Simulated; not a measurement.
Si2Mo (MoSi2 or CaC2 type, I4/mmm) is relaxed with LDA (plane waves, PAW). What lattice parameters of the conventional cell result?

a = 3.174 Å, c = 7.778 Å.

Give the free coordinates with the occupied sites.

In one choice of origin and axes:

```
atom  site  symmetry       x       y       z
----  ----  --------  ------  ------  ------
Si      4e       4mm  0.0000  0.0000  0.3352
Mo      2a     4/mmm  0.0000  0.0000  0.0000
```

Is it a metal or does it have a gap at this level?

No gap at this level.

Measured, for comparison: a (Å) 3.205 [temperature not stated; as given in Orest Pavlosiuk, Przemysław Wojciech Swatek, Jian-Ping Wang et al., Physical review. B. (2022), arXiv:2202.05362] against 3.174; c (Å) 7.845 [temperature not stated; as given in Orest Pavlosiuk, Przemysław Wojciech Swatek, Jian-Ping Wang et al., Physical review. B. (2022), arXiv:2202.05362] against 7.778. The calculation is for a static lattice.

The cell was relaxed with LDA under the symmetry of its start. The run is not spin-polarised. Scalar-relativistic: spin–orbit coupling is off unless named, which matters more the heavier the elements.

Potentials: the earlier of the program's two PAW sets. The files were generated under PBE; for other functionals the program regenerates the frozen cores, and for LDA and PBEsol the local potential too.
